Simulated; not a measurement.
Antifluorite Mg2Si

Computed with r²SCAN (PAW).

Run with plane-wave cutoff 600 eV, 10×10×10 k mesh, scalar-relativistic PAW data made under PBE.

Cell: relaxed at this level.

```json
{
 "elastic constant C11": "128 GPa",
 "elastic constant C12": "23.2 GPa",
 "elastic constant C44": "50.3 GPa",
 "Voigt–Reuss–Hill bulk modulus": "58.2 GPa",
 "polycrystal shear modulus (Hill average)": "51.1 GPa",
 "young_modulus": "119 GPa",
 "poisson_ratio": "0.160"
}
```

Measured, for comparison: elastic constant C11 121 GPa, elastic constant C12 22 GPa, elastic constant C44 46 GPa (temperature not stated, no zero-point or thermal correction; as tabulated in Råsander and Moram (2015), arXiv:1505.02379). Computed (rounded) less measured: elastic constant C11 +6 %, elastic constant C12 +5 %, elastic constant C44 +9 %. A static lattice is as a rule a little smaller and stiffer than an uncorrected measurement, which can account for part of this.

Elastic constants are with the ions relaxed.

Cost on a shared machine: around 4 core-minutes (rough).

The program is a quantum-chemistry and plane-wave code.
